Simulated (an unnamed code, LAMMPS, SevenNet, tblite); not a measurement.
Diamond-structure Si, vacancy formation energy

Reference value: 3.6 eV (measured, not corrected to a static lattice, monovacancy; as tabulated in Garrity and Choudhary (2023), arXiv:2112.11585).

```
level (code)                 value (eV)
---------------------------  ----------
Tersoff Si.tersoff (LAMMPS)        2.81
GFN2-xTB (tblite)                  1.89
SevenNet-l3i5 (SevenNet)           2.19
r²SCAN (unnamed code)              (withheld)
HSE06 (unnamed code)                     4.72
```

In the r²SCAN and HSE06 runs the relaxed vacancy keeps its tetrahedral symmetry, so the Jahn–Teller distortion, which would lower the energy, is left out.

Problem. Fill in the missing entries.

Solution. 
- r²SCAN (unnamed code), value (eV): 4.33

Differences against the reference: Tersoff Si.tersoff -0.79 eV, GFN2-xTB -1.71 eV, SevenNet-l3i5 -1.41 eV, r²SCAN +0.73 eV, HSE06 +1.12 eV.

The r²SCAN and HSE06 differences include the missing Jahn–Teller distortion, so they don't measure the functionals alone. Of the printed values, that of GFN2-xTB (-1.71 eV) lies farthest from the reference.

Sites in the supercell: Tersoff Si.tersoff 216, GFN2-xTB 64, SevenNet-l3i5 64, r²SCAN 216, HSE06 216. GFN2-xTB: the method was fitted mainly to molecules. GFN2-xTB: the run uses a supercell at the zone centre in place of a k mesh. r²SCAN, HSE06: the vacancy is held in tetrahedral symmetry, and the cell size is not converged. HSE06: the k mesh is coarse. Each level is taken at its own relaxed cell. The unnamed code's density-functional and Hartree–Fock values are scalar-relativistic unless marked +SOC, with PAW data made under PBE.

Empirical potentials (Tersoff Si.tersoff) are fitted to chosen data, which need not cover the solid at hand: agreement can be built in, and what lay outside the fit can be far off. Machine-learned potentials (SevenNet-l3i5) are trained on DFT data, which may include these solids.

Differences are worked out from the printed values.
